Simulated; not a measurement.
An absorber needs a gap near the optimum for sunlight and strong absorption just above it, so that a thin film suffices.

The yardstick is CdTe. The sun is a 5800 K black body (k_BT_s = 0.4998 eV). The spin–orbit shift found at the semilocal level is added to the hybrid gap.

Levels of theory: HSE06 gap: HSE06 on the r²SCAN cell, no spin–orbit coupling; spin–orbit shift: r²SCAN, with minus without spin–orbit coupling; the direct offset: r²SCAN; ε₁, ε₂: r²SCAN, independent particles, 0.5 eV above the lowest direct gap.

Model phases, started by placing the elements on a structure type or from a typed cell, with no claim that they are known: 6H-CdS. Runs started from generated or typed cells of the structure named: CdTe. No claim is made that these are known or stable phases: Cd4TeSe3 (Pmm2, oP8); Cu2ZnSnS4 (I-42m, tI16). Spin–orbit coupling is left out unless named.

Definitions used: gap = HSE06 + shift; ultimate efficiency u = x Σ_j e^(−jx)(x²/j + 2x/j² + 2/j³)/6.494, x = E_g/k_BT_s; k = √((|ε| − ε₁)/2); depth = 2.303 ħc/(2kE) = 227.2 nm·eV/(kE), at E = gap + direct offset + 0.5 eV.

```
crystal                        HSE06 gap (eV)  spin–orbit shift (eV)  direct minus fundamental gap (eV)     ε₁    ε₂  measured gap (eV)  gap estimate (eV)  ultimate efficiency (%)  extinction k  90 % absorption depth (nm)
-----------------------------  --------------  ---------------------  ---------------------------------  -----  ----  -----------------  -----------------  -----------------------  ------------  --------------------------
CdTe (zinc blende), reference            1.51                  −0.26                               0.00   8.90  1.33               1.63              1.250                     43.1        0.2223                         580
6H-CdS                                   2.14                  −0.01                               0.00   6.36  1.11                  –              1.171                     43.7        0.2192                         620
Cd4TeSe3 (Pmm2, oP8)                     1.26                  −0.12                               0.00   7.64  1.20                  –              1.140                     43.8        0.2164                         640
Cu2ZnSnS4 (I-42m, tI16)                  1.16                  −0.02                               0.00   9.46  2.08                  –              1.140                     43.8        0.3361                         410
CuGaSe2 (chalcopyrite)                   1.35                  −0.03                               0.00  10.48  1.55               1.67              1.320                     42.4        0.2387                         520
```

Question: A slip was made in one value of «gap estimate (eV)» and carried on. Locate it and redo the row.

Answer: The row of 6H-CdS shows 1.171. From its own inputs, E_g = 2.14 + (−0.01) = 2.130 eV. Carried on: u at x = 2.130/0.4998 = 26.7 %; absorption depth: 227.2/(0.2192 × (2.130 + 0.00 + 0.5)) = 390 nm. The other rows agree with the rules.

With the correction: By ultimate efficiency (highest first): Cd4TeSe3 (Pmm2, oP8) (43.8 ± 1.3) ≈ Cu2ZnSnS4 (I-42m, tI16) (43.8 ± 1.2) ≈ CdTe (43.1 ± 3.0) ≈ CuGaSe2 (42.4 ± 3.5), 6H-CdS (26.7 ± 10). The ± follows from allowances picked for this note (HSE06 gap 22 %, the root-mean-square miss of the measured rows, spin–orbit shift 0.03 eV, 2 % for the model), carried to first order and added in quadrature; ≈ joins neighbours closer than their two ± added in quadrature. 0 of the 4 others clearly beat the reference on this figure.

Gap estimate, computed minus measured: CdTe −0.38 eV, CuGaSe2 −0.35 eV.

Only crystals whose lowest direct gap lies within 0.1 eV of the fundamental one, with a spin–orbit shift under 0.6 eV, were drawn. The ultimate efficiency counts each photon above the gap as the gap energy, so it bounds the detailed-balance limit from above and peaks near 1.1 eV. The spectrum is shifted rigidly; excitons, phonon-assisted absorption and defects are left out. Where several phases of a formula are at hand, those over 0.1 eV/atom above the lowest were not drawn (by r²SCAN where it compared them, else by the largest value; a layered or molecular lowest phase counts only with a dispersion term); other phases could lie lower still. The rows are a sample and no shortlist: familiar crystals first, some related and some not, whatever their agreement with measurement; tables with many equal figures were not kept. Limits of the draw: gap of 0.6 to 2.8 eV and within 0.1 eV of direct, shift under 0.6 eV, ε₂ over 0.03; no layered crystals or phases known only at other temperatures or pressures; no unfamiliar magnets, and cubic perovskites only if shown or known to be stable. As a rule kept out of such tables: 4f compounds, open-shell compounds run without a Hubbard term, cells found unstable in the tests at hand, cells close to a higher symmetry, and runs set to a pressure or over 12 % in volume from the crystal's fullest run. A dash marks a value that is not given here.

A measured value of the kinds listed is shown where the reference table holds a checked lead value of that kind for the structure, not marked there as doubtful, approximate or recalled, whatever its agreement with ours; values from the Materials Project, the COD, web pages and sources after 2024 are not used, and direct gaps only where our runs find the gap direct. Sources of the measured entries: CdTe gap (direct; static lattice; a zero-point shift of 16 meV undone), as given in Miglio et al. 2020, arXiv:2011.12765. CuGaSe2 gap (direct or pseudo-direct at Γ; temperature not stated), as given in Ghosh et al. 2024, arXiv:2401.16805. Differences from them hold thermal and zero-point effects unless the basis says static lattice.
